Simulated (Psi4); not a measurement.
**SiH3Cl (chlorosilane): wB97X/aug-cc-pVDZ**

What is the vertical singlet–triplet gap of SiH3Cl (chlorosilane) at wB97X/aug-cc-pVDZ? 

Program for the calculation: Psi4 1.11.

9 further runs of the same task are left out: 7 that didn't finish, 2 set aside as unsound or not needed.

**The experiment to reproduce.**

NIST CCCBDB quotes, for the gas: dipole moment 1.31 D.

The runs below are set against these values where they give the same quantity.

### Step 1. The system as given

SiH3Cl has 5 atoms, charge 0, and is taken as a singlet. SMILES: `[SiH3]Cl`. The shape is that of a PBE0-D4/def2-TZVP optimisation.

Bond lengths: Si1–Cl2 2.054 Å, Si1–H3 1.481 Å, Si1–H4 1.481 Å, Si1–H5 1.481 Å. Angles: Cl2–Si1–H3 108.5°, Cl2–Si1–H4 108.5°, Cl2–Si1–H5 108.5°, H3–Si1–H4 110.4°, H3–Si1–H5 110.4°, H4–Si1–H5 110.4°.

### Step 2. A single-point energy at wB97X/aug-cc-pVDZ

Input file clh3si.dat:

```
memory 1600 MB

molecule {
  Si    -0.21164933     0.03514891    -0.05839254
  Cl     3.47388353    -0.97037436     0.62342065
  H     -1.79694057    -0.92275327     2.03920346
  H     -1.01043656    -1.10681259    -2.48480088
  H     -0.36055974     2.82589645    -0.19785433
  units au
  symmetry c1
}

set basis aug-cc-pVDZ
set puream true
set e_convergence 1e-09
set d_convergence 1e-08
set scf_type pk
set dft_radial_points 99
set dft_spherical_points 590

e, wfn = energy('wb97x', return_wfn=True)
print_variables()
```

The run is started by

```sh
$ psi4 clh3si.dat clh3si.out -n 1
```

clh3si.out:

```text
[...]
  Running in c1 symmetry.
[...]
  Nuclear repulsion =   86.337218276030725
[...]
  Multiplicity = 1
[...]
  Nalpha       = 17
  Nbeta        = 17
[...]
    Number of basis functions: 81
[...]
   @RKS iter   1:  -751.50808215650466   -3.47137e-01   1.90137e-03 DIIS/ADIIS
[...]
   @RKS iter  10:  -751.52535016127615   -3.06954e-12   1.56953e-09 DIIS
[...]
    Orbital Energies [Eh]
    ---------------------
    Doubly Occupied:
       1A   -101.512052     2A    -66.188967     3A     -9.550411
       4A     -7.309713     5A     -7.302941     6A     -7.302941
       7A     -5.432538     8A     -3.791082     9A     -3.787103
      10A     -3.787103    11A     -0.962092    12A     -0.677979
      13A     -0.499047    14A     -0.495583    15A     -0.495575
      16A     -0.420809    17A     -0.420803
[...]
  @RKS Final Energy:  -751.52535016127615
   => Energetics <=
    Nuclear Repulsion Energy =             86.3372182760307254
    One-Electron Energy =               -1210.0424542708544777
    Two-Electron Energy =                 410.1717548086602392
    DFT Exchange-Correlation Energy =     -37.9918689751125314
    Empirical Dispersion Energy =           0.0000000000000000
    VV10 Nonlocal Energy =                  0.0000000000000000
    Total Energy =                       -751.5253501612761511
[...]
 Multipole Moments:
 ------------------------------------------------------------------------------------
     Multipole            Electronic (a.u.)      Nuclear  (a.u.)        Total (a.u.)
 ------------------------------------------------------------------------------------
 L = 1.  Multiply by 2.5417464519 to convert [e a0] to [Debye]
 Dipole X            :          4.4379746           -4.9863141           -0.5483395
 Dipole Y            :         -1.2106802            1.3603234            0.1496432
 Dipole Z            :          0.8207884           -0.9222995           -0.1015111
 Magnitude           :                                                    0.5773853
[...]
```

Wall time 30 s (1 thread of Intel Xeon Platinum 8259CL at 2.50GHz (Skylake/Cascade Lake), shared host); peak memory 1.1 GiB.

### Step 3. The triplet at the same level

Input file clh3si.py:

```python
import psi4

psi4.set_memory(1600000000)
psi4.set_num_threads(1)
psi4.set_output_file('output.dat', False)

geom = psi4.geometry("""
0 3
Si    -0.112000     0.018600    -0.030900
Cl     1.838300    -0.513500     0.329900
H     -0.950900    -0.488300     1.079100
H     -0.534700    -0.585700    -1.314900
H     -0.190800     1.495400    -0.104700
symmetry c1
""")

options = {'reference': 'uks', 'puream': True, 'e_convergence': 1e-09, 'd_convergence': 1e-08, 'scf_type': 'pk', 'dft_radial_points': 99, 'dft_spherical_points': 590, 'maxiter': 100}
psi4.set_options(options)

energy_value, wavefunction = psi4.energy("wb97x/aug-cc-pVDZ", return_wfn=True)
psi4.oeprop(wavefunction, "DIPOLE", "QUADRUPOLE", "MULLIKEN_CHARGES", title="WB97X")
print(f'wb97x/aug-cc-pVDZ energy: {energy_value:.10f} Eh')
for k, v in sorted(psi4.core.scalar_variables().items()):
    print(f'{k:45s} {v:18.10f}')
```

The run is started by

```sh
$ python clh3si.py
```

output.dat:

```text
[...]
  Running in c1 symmetry.
[...]
  Nuclear repulsion =   86.337218216617615
[...]
  Multiplicity = 3
[...]
  Nalpha       = 18
  Nbeta        = 16
[...]
    Number of basis functions: 81
[...]
   @UKS iter   1:  -751.22686992882666   -6.59249e-02   1.98213e-03 DIIS/ADIIS
[...]
   @UKS iter  31:  -751.25126588271019   -3.63798e-12   2.47416e-09 DIIS
[...]
   @S^2 Observed:                2.008750559E+00
[...]
    Orbital Energies [Eh]
    ---------------------
    Alpha Occupied:
       1A   -101.599113     2A    -66.164837     3A     -9.636638
       4A     -7.401685     5A     -7.390924     6A     -7.385604
       7A     -5.413632     8A     -3.771858     9A     -3.769793
      10A     -3.767124    11A     -1.046646    12A     -0.708193
      13A     -0.567471    14A     -0.557989    15A     -0.531978
      16A     -0.485587    17A     -0.453610    18A     -0.156150
    Alpha Virtual:
      19A      0.036214    20A      0.056750    21A      0.057570
      22A      0.074384    23A      0.082315    24A      0.086040
      25A      0.099461    26A      0.125476    27A      0.128997
[...]
  @UKS Final Energy:  -751.25126588271019
   => Energetics <=
    Nuclear Repulsion Energy =             86.3372182166176145
    One-Electron Energy =               -1208.7230356166885485
    Two-Electron Energy =                 409.0632142419157731
    DFT Exchange-Correlation Energy =     -37.9286627245550889
    Empirical Dispersion Energy =           0.0000000000000000
    VV10 Nonlocal Energy =                  0.0000000000000000
    Total Energy =                       -751.2512658827101859
[...]
 Multipole Moments:
 ------------------------------------------------------------------------------------
     Multipole            Electronic (a.u.)      Nuclear  (a.u.)        Total (a.u.)
 ------------------------------------------------------------------------------------
 L = 1.  Multiply by 2.5417464519 to convert [e a0] to [Debye]
 Dipole X            :          5.5187561           -4.9863142            0.5324419
 Dipole Y            :         -1.5767655            1.3603234           -0.2164421
 Dipole Z            :          1.1430152           -0.9222995            0.2207157
 Magnitude           :                                                    0.6156760
 L = 2.  Multiply by 1.3450342976 to convert [e a0^2] to [Debye ang]
 Quadrupole XX       :       -154.8503607          128.5081611          -26.3421996
 Quadrupole XY       :         33.8223038          -32.1795468            1.6427570
[...]
  Mulliken Charges: (a.u.)
   Center  Symbol    Alpha    Beta     Spin     Total
       1    SI     7.91307  7.18922  0.72385 -1.10229
       2    CL     8.82113  8.10345  0.71767  0.07542
       3     H     0.47737  0.17181  0.30556  0.35082
       4     H     0.39424  0.26772  0.12652  0.33804
       5     H     0.39419  0.26780  0.12640  0.33801
   Total alpha = 18.00000, Total beta = 16.00000, Total charge =  0.00000
```

The script printed:

```text
wb97x/aug-cc-pVDZ energy: -751.2512658827 Eh
CURRENT ENERGY                                   -751.2512658827
CURRENT REFERENCE ENERGY                         -751.2512658827
DD SOLVATION ENERGY                                 0.0000000000
DFT FUNCTIONAL TOTAL ENERGY                      -751.2512658827
DFT TOTAL ENERGY                                 -751.2512658827
DFT VV10 ENERGY                                     0.0000000000
DFT XC ENERGY                                     -37.9286627246
GRID ELECTRONS ALPHA                               18.0000063976
GRID ELECTRONS BETA                                16.0000000626
GRID ELECTRONS TOTAL                               34.0000064602
NUCLEAR REPULSION ENERGY                           86.3372182166
ONE-ELECTRON ENERGY                             -1208.7230356167
PCM POLARIZATION ENERGY                             0.0000000000
PE ENERGY                                           0.0000000000
SCF ITERATION ENERGY                             -751.2512658827
SCF ITERATIONS                                     31.0000000000
SCF TOTAL ENERGY                                 -751.2512658827
TWO-ELECTRON ENERGY                               409.0632142419
XC GRID RADIAL POINTS                              99.0000000000
XC GRID SPHERICAL POINTS                          590.0000000000
XC GRID TOTAL POINTS                           282718.0000000000
```

It took 73 s on 1 thread of Intel Xeon Platinum 8259CL at 2.50GHz (Skylake/Cascade Lake), shared host; peak memory 1.1 GiB.

### Step 4. Summary of results

Level: wB97X/aug-cc-pVDZ.

```
                                        quantity          value
                           singlet: total energy  -751.52535 Eh
                          singlet: dipole moment         1.47 D
                            singlet: HOMO energy      -11.45 eV
                            singlet: LUMO energy        1.17 eV
                          singlet: HOMO–LUMO gap       12.62 eV
                           triplet: total energy  -751.25127 Eh
                          triplet: dipole moment         1.56 D
     triplet: HOMO energy (highest over α and β)       -4.25 eV
                                   triplet: ⟨S²⟩          2.009
vertical energy of the triplet above the singlet       7.458 eV
```

In words: At this shape the triplet lies 7.46 eV (172 kcal/mol) above the singlet. At wB97X/aug-cc-pVDZ: The measured dipole moment is 1.31 D (NIST CCCBDB); the computed value is 0.16 D (12 %) too high. Mulliken charges (triplet) run from -1.10 on Si1 to +0.35 on H3; in a basis this large or diffuse they mean little.
